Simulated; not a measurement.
# SiOF (quartet): trial inputs and their diagnosis

3 inputs are run for SiOF (quartet) as typed; the log has to tell whether the result can be used and what must change.

Method: the settings change from run to run; program: unnamed code, Gaussian basis.

23 further runs of the same task are left out: 4 for a known fault of the program, 8 that didn't finish, 11 set aside as unsound or not needed.

### Step 1. The system

The geometry is a PBE0/def2-TZVP stationary point (not a proven minimum) of the parent state, kept for this charge and spin.

3 atoms, charge 0, spin multiplicity 4.

Atoms are counted from 1 here; the program's logs count them from 0.

Bond lengths: F1–Si2 1.587 Å, Si2–O3 1.520 Å. Angles: F1–Si2–O3 126.9°.

### Step 2. Input 1

in.yaml reads:

```yaml
crystal:
  periodic: [false, false, false]
  atoms:
    - {symbol: F, position_ang: [0.000000, -0.279589, 1.346482]}
    - {symbol: Si, position_ang: [0.000000, 0.382864, -0.095161]}
    - {symbol: O, position_ang: [0.000000, -0.340087, -1.431827]}
basis:
  gaussian: {orbitals: def2-SVP}
magnetization: {spin_polarized: false, initial_magnetization: 3}
correlation: {method: sc_nevpt2, electrons: outside_noble_gas, active_space: {window: {electrons: 3, orbitals: 8}, states: [{multiplicity: 4, weights: [1, 0.5, 1]}], root: 2}}
frozen_core: true
output: {forces: true}
```

Started as:

```
$ dft run in.yaml --threads 1 --pin off --events-out ev --progress --plain --max-ram 2393MiB
```

The program printed:

```text
Error: YAML parse error: error: line 11 column 1: unknown field `frozen_core`, expected one of crystal, accuracy, basis, kpoints, hamiltonian, magnetization, projection, total_charge, correlation, batch, efield, external_charges, scf, relax, neb, saddle, md, ramp, phonons, dielectric, real_time, elastic, magnetic_configurations, gw, evaluate, workflow, output, checkpoint, execution
  --> <input>:11:1
   |
 9 | magnetization: {spin_polarized: false, initial_magnetization: 3}
10 | correlation: {method: sc_nevpt2, electrons: outside_noble_gas, ac…
11 | frozen_core: true
   | ^ unknown field `frozen_core`, expected one of crystal, accuracy, basis, kpoints, hamiltonian, magnetization, projection, total_charge, correlation, batch, efield, external_charges, scf, relax, neb, saddle, md, ramp, phonons, dielectric, real_time, elastic, magnetic_configurations, gw, evaluate, workflow, output, checkpoint, execution
12 | output: {forces: true}
   |
```

Wall time 0.03 s (1 thread of Arm Neoverse V1, shared host).

What is wrong: The run was refused. The input holds a key that the program doesn't read here. Fix: remove it or spell it as the reference does.

### Step 3. Input 2

in.yaml reads:

```yaml
crystal:
  periodic: [false, false, false]
  atoms:
    - {symbol: F, position_ang: [0.000000, -0.279589, 1.346482]}
    - {symbol: Si, position_ang: [0.000000, 0.382864, -0.095161]}
    - {symbol: O, position_ang: [0.000000, -0.340087, -1.431827]}
basis:
  gaussian: {orbitals: cc-pVDZ}
magnetization: {spin_polarized: true, initial_magnetization: 4}
correlation: {method: ccsd, electrons: outside_noble_gas}
```

Launched as before.

The program printed:

```text
Error: a molecule whose nuclei and cores have a total charge of 31 cannot have a net charge of 0 together with 4 unpaired electrons
```

Run time: 0.03 s. Hardware: 1 thread of Arm Neoverse V1, shared host.

What is wrong: The run was refused. The number of unpaired electrons doesn't fit the electron count. Fix: make charge and initial_magnetization agree.

### Step 4. Input 3

in.yaml reads:

```yaml
crystal:
  periodic: [false, false, false]
  atoms:
    - {symbol: F, position_ang: [0.000000, -0.279589, 1.346482]}
    - {symbol: Si, position_ang: [0.000000, 0.382864, -0.095161]}
    - {symbol: O, position_ang: [0.000000, -0.340087, -1.431827]}
basis:
  gaussian: {orbitals: cc-pVDZ}
magnetization: {spin_polarized: true, initial_magnetization: 9}
hamiltonian: {xc: hf}
scf: {lower_state_search: off}
output: {forces: true, orbitals: {seedname: orbitals}}
```

Launched as before.

The program printed (excerpt; [...] marks lines left out):

```text
Functional definition: HF
  name "HF"
  cite "Fock, Z. Phys. 61, 126 (1930) doi:10.1007/BF01340294"
  parent pbe
[...]
443 factors; integrals over basis functions are off by at most 5.1e-4 eV
[...]
a density is far from that of the atoms, so the factors are made again for it
483 factors; integrals over basis functions are off by at most 1.8e-4 eV
[...]
mean field -12564.26588095 eV, -461.7282547596 hartree, gradient 8.5e-6 eV, S^2 24.756971; 0 other end points of the search recorded, 0 dependent functions left out
[...]
reference -12564.26588095 eV, -461.7282547596 hartree; 20, 11 occupied and 26, 35 virtual orbitals, 483 factors
Total energy: -12564.26588095 eV, -461.7282547596 hartree
Atom 0 at     0.000000    -0.279589     1.346482 Å, force     0.000000    -5.881938    13.543360 eV/Å
Atom 1 at     0.000000     0.382864    -0.095161 Å, force    -0.000000    20.282307    13.762321 eV/Å
Atom 2 at     0.000000    -0.340087    -1.431827 Å, force     0.000000   -14.400369   -27.305681 eV/Å
Dipole moment:    -0.000000    -0.631053    -0.796248 e Å
Checks for a lower state left out: stability, starts, cluster_reference, orbital_swaps, neighbouring_geometries, increment
```

Wall time 0.66 s (1 thread of Arm Neoverse V1, shared host).

What is wrong: The run converged, which proves nothing about the input. Far too many unpaired electrons are asked for. Its energy belongs to the state of multiplicity 10, not to the quartet that was meant. Cure: set initial_magnetization to that of the wanted state.

### Step 5. Summary

| input | level | ended | cause | time |
| --- | --- | --- | --- | --- |
| 1 | NEVPT2(3,8)/def2-SVP | refused | the input holds a key that the program doesn't read here | 0.03 s |
| 2 | CCSD on UHF/cc-pVDZ | refused | the number of unpaired electrons doesn't fit the electron count | 0.03 s |
| 3 | HF/cc-pVDZ | converged | far too many unpaired electrons are asked for | 0.66 s |

2 refused, 1 converged. The input that converges on a wrong geometry or spin is the dangerous one: no error points at it, so geometry and ⟨S²⟩ have to be checked.
